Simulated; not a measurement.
With r²SCAN (plane waves, PAW), Cs in the bcc (W type) structure (Im-3m) relaxes to a = 6.268 Å. Cs has 8 nearest neighbours from 5.43 Å (cubic).

Electronic character: metallic (no gap). Gap from r²SCAN with spin–orbit coupling: none (metallic).

The bulk modulus is 1.9 GPa. The relaxed-ion elastic constants in GPa are C11 = 2.2, C12 = 1.6, C44 = 1.2. The elastic constants imply a Debye temperature near 41.3 K. The phonon dispersion is stable (no imaginary branch).

Measured, for comparison: a (Å) 6.039 [static lattice; 0 K; as given in Gábor I. Csonka, John P. Perdew, Adrienn Ruzsinszky et al., Physical Review B (2009), arXiv:0903.4037] against 6.268; B₀ (GPa) 2.1 [static lattice; 0 K; as given in H. Levämäki, M. P. J. Punkkinen, K. Kokko et al., Physical Review B (2014), arXiv:1402.3671] against 1.9; C11 (GPa) 2.6 [temperature not stated; as given in arXiv:1601.06701] against 2.2. The calculation is for a static lattice.

Symmetry was held in the r²SCAN relaxation. As this level gives no gap, shear constants depend on the k-mesh and smearing (Fermi–Dirac, 0.1 eV here). As this level gives no gap, phonon frequencies hold no LO–TO term and depend on the k-mesh and smearing (Fermi–Dirac, 0.1 eV here). Scalar-relativistic: spin–orbit coupling is off unless named, which matters more the heavier the elements.

Potentials: the later of the program's two PAW sets.
